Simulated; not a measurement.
System: chalcopyrite AgGaS2. Method: HSE06 (plane waves, PAW).

Run with plane-wave cutoff 460 eV, 6×6×6 k mesh, Fermi–Dirac smearing 0.01 eV, no spin polarisation, scalar-relativistic PAW data made under PBE.

Cell (measured lattice):

```cif
data_Ag2Ga2S4
_chemical_formula_sum 'Ga2 Ag2 S4'
_space_group_name_H-M_alt 'P 1'
_space_group_IT_number 1
_cell_length_a 6.56635
_cell_length_b 6.56635
_cell_length_c 6.56635
_cell_angle_alpha 127.996
_cell_angle_beta 127.996
_cell_angle_gamma 76.631
loop_
_space_group_symop_operation_xyz
  'x, y, z'
loop_
_atom_site_label
_atom_site_type_symbol
_atom_site_fract_x
_atom_site_fract_y
_atom_site_fract_z
_atom_site_occupancy
Ga1 Ga 0.50000 0.50000 0.00000 1
Ga2 Ga 0.25000 0.75000 0.50000 1
Ag1 Ag 0.00000 0.00000 0.00000 1
Ag2 Ag 0.75000 0.25000 0.50000 1
S1 S 0.87500 0.84183 0.46683 1
S2 S 0.15817 0.62500 0.03317 1
S3 S 0.37500 0.40817 0.53317 1
S4 S 0.59183 0.12500 0.96683 1
```

### Question
Estimate the band gap that the calculation returns.

### Answer

band gap: 2.15 eV (on the SCF k mesh)

Measured, for comparison: band gap 2.73 eV (temperature not stated, not corrected to a static lattice, direct or pseudo-direct at Γ; as tabulated in Ghosh et al. (2024), arXiv:2401.16805).

Note: cell and atoms aren't relaxed at this level (largest force component 0.39 eV/Å, pressure 0.8 GPa).

Spin–orbit coupling is not included.

It cost very roughly 16 core-minutes of CPU time.
